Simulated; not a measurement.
With plane-wave PAW LDA, Bi in the A7 (α-As type) structure (R-3m) relaxes to a = 4.493 Å, c = 11.500 Å.

Electronic character: no gap, with almost no states at the Fermi level (zero-gap or semimetallic).

An equation-of-state fit gives a bulk modulus of 41.3 GPa. The relaxed-ion elastic constants in GPa are C11 = 76.6, C12 = 34.4, C13 = 30.3, C14 = -6.5, C33 = 46.5, C44 = 11.7. The elastic constants imply a Debye temperature near 122 K. The highest mode at Γ lies at 96 cm⁻¹.

Measured, for comparison: V (Å³/atom) 35.13 [static lattice; 0 K; as given in K. Lejaeghere, V. Van Speybroeck, G. Van Oost et al., Critical reviews in solid state and materials sciences (2013), arXiv:1204.2733] against 33.51; B₀ (GPa) 32.1 [static lattice; 0 K; as given in K. Lejaeghere, V. Van Speybroeck, G. Van Oost et al., Critical reviews in solid state and materials sciences (2013), arXiv:1204.2733] against 41.3; C11 (GPa) 69.3 [0 K or low temperature; 4 K; as given in B. Arnaud, S. Lebègue, G. Raffy, Physical review. B. (2016), arXiv:1602.08959] against 76.6. The calculation is for a static lattice.

Symmetry was held in the LDA relaxation; of distortions, only those at the zone centre were tested. As this level gives no gap, shear constants depend on the k-mesh and smearing (Fermi–Dirac, 0.1 eV here). As this level gives no gap, phonon frequencies hold no LO–TO term and depend on the k-mesh and smearing (Fermi–Dirac, 0.1 eV here). Axis ratios of metals converge slowly with the k-mesh, so a and c are less sure than the volume. Spin–orbit coupling is left out wherever it is not named.

Potentials: the earlier of the program's two PAW sets. The files were generated under PBE; for other functionals the program regenerates the frozen cores, and for LDA and PBEsol the local potential too.
